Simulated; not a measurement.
Spinel ZnGa₂O₄, treated with LDA (plane waves, PAW).

Settings: plane-wave cutoff 520 eV, 8×8×8 k mesh, Fermi–Dirac smearing 0.01 eV, scalar-relativistic PAW data made under PBE.

Energies at three volumes about the minimum:

```csv
V (Å³/atom),E − E_lowest (meV/atom)
9.815,2.66
10.015,0.00
10.216,2.47
```

Question: Fit a parabola by hand: where is the minimum, what lattice constant follows, and what is the bulk modulus?

Answer: Slopes: (0.00 − 2.66)/(10.015 − 9.815) = -13.300 and (2.47 − 0.00)/(10.216 − 10.015) = 12.289 meV/Å³. Curvature E″ = 2 × (12.289 − (-13.300))/(10.216 − 9.815) = 127.626 meV/Å⁶. From the middle of the first interval, the slope vanishes at V0 = 9.9150 − (-13.300)/127.626 = 10.019 Å³/atom. B = V0 E″ = 10.019 × 127.626 meV/Å³ × 0.1602 GPa per meV/Å³ = 205 GPa. With 56 atoms in the cube, a = (56 × 10.019)^(1/3) = 8.248 Å. The full Birch–Murnaghan fit to all volumes gives V0 = 10.015 Å³/atom and B0 = 205 GPa.

Shape and atoms are relaxed at each volume.

Measured, for comparison: lattice constant a 8.336 Å (temperature not stated, not corrected to a static lattice; as tabulated in Errandonea et al. (2009), arXiv:1005.0264).
